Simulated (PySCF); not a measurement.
PySCF input (B3PW91/6-31G* (5d)):

```python
from pyscf import gto, dft

mol = gto.M(
    atom='''
    C    -0.15861997   -0.44840327    0.84420222
    N    -0.05110176    0.87639105    0.02017386
    C    -0.06304151   -0.43537575   -0.65724438
    H     0.92160219    1.19925050   -0.01676903
    H    -0.95121643   -0.63771648   -1.26523745
    H     0.86217217   -0.68803607    1.21639129
    H     0.85512331   -0.70556113   -1.19734895
    ''',
    basis='6-31g*',
    charge=-1,
    spin=0,
    verbose=4,
)

mf = dft.RKS(mol, xc='b3pw91')
mf.grids.level = 3
mf.conv_tol = 1e-9
mf.max_cycle = 100
mf.max_memory = 1500
mf.kernel()
if not mf.converged:
    mf = mf.newton()
    mf.kernel(mf.make_rdm1())
mf.dip_moment()
```

From the output:

```
diis_space = 8
diis_damp = 0
SCF conv_tol = 1e-09
SCF conv_tol_grad = None
SCF max_cycles = 100
direct_scf = True
direct_scf_tol = 1e-13
XC library pyscf.dft.libxc version 7.1.2
    S. Lehtola, C. Steigemann, M. J. T. Oliveira, and M. A. L. Marques,  SoftwareX 7, 1–5 (2018)
XC functionals = b3pw91
    A. D. Becke,  J. Chem. Phys. 98, 5648 (1993)
radial grids:
    Treutler-Ahlrichs [JCP 102, 346 (1995); DOI:10.1063/1.469408] (M4) radial grids

becke partition: Becke, JCP 88, 2547 (1988); DOI:10.1063/1.454033
pruning grids: <function nwchem_prune>
grids dens level: 3
symmetrized grids: False
atomic radii adjust function: <function treutler_atomic_radii_adjust>
small_rho_cutoff = 0
Set gradient conv threshold to 3.16228e-05
Initial guess from minao.
tot grids = 81376
init E= -133.351401142201
  HOMO = -0.225744090439723  LUMO = 0.0362266445815673  gap/eV = 7.12859
cycle= 1 E= -133.081614048118  delta_E= 0.27  |g|= 0.535  |ddm|= 2.44
  HOMO = 0.224013968973001  LUMO = 0.322463913663396  gap/eV = 2.67896
cycle= 2 E= -133.037717925243  delta_E= 0.0439  |g|= 0.689  |ddm|= 2.11
  HOMO = 0.104727372048047  LUMO = 0.296447764608948  gap/eV = 5.21698
cycle= 3 E= -133.169065541542  delta_E= -0.131  |g|= 0.0512  |ddm|= 1.26
  HOMO = 0.100602916045718  LUMO = 0.294671035924835  gap/eV = 5.28086
cycle= 4 E= -133.169448927392  delta_E= -0.000383  |g|= 0.0301  |ddm|= 0.0618
  HOMO = 0.100771246568693  LUMO = 0.294394185586952  gap/eV = 5.26875
cycle= 5 E= -133.169647605999  delta_E= -0.000199  |g|= 0.00804  |ddm|= 0.0311
  HOMO = 0.100132122443834  LUMO = 0.294349342743409  gap/eV = 5.28492
cycle= 6 E= -133.16966089228  delta_E= -1.33e-05  |g|= 0.00245  |ddm|= 0.00902
  HOMO = 0.100257788005223  LUMO = 0.294252389382267  gap/eV = 5.27886
cycle= 7 E= -133.169662351489  delta_E= -1.46e-06  |g|= 0.000384  |ddm|= 0.00262
  HOMO = 0.100221383031816  LUMO = 0.294273768804326  gap/eV = 5.28043
cycle= 8 E= -133.169662396734  delta_E= -4.52e-08  |g|= 4.58e-05  |ddm|= 0.00093
  HOMO = 0.100224021955625  LUMO = 0.29427270424037  gap/eV = 5.28033
cycle= 9 E= -133.169662397584  delta_E= -8.5e-10  |g|= 9.9e-06  |ddm|= 0.000149
  HOMO = 0.100226978746116  LUMO = 0.294273575411014  gap/eV = 5.28028
Extra cycle  E= -133.169662397602  delta_E= -1.81e-11  |g|= 1.1e-05  |ddm|= 4.6e-05
converged SCF energy = -133.169662397602

WARN: System has nonzero charge -1; the dipole moment is origin-dependent.
Location of origin: [0. 0. 0.]

Dipole moment(X, Y, Z, Debye):  2.53721,  0.39857, -2.72658
```

The dipole moment of an ion depends on the origin.

The geometry given is a B3LYP-D3(BJ)/def2-TZVP minimum.
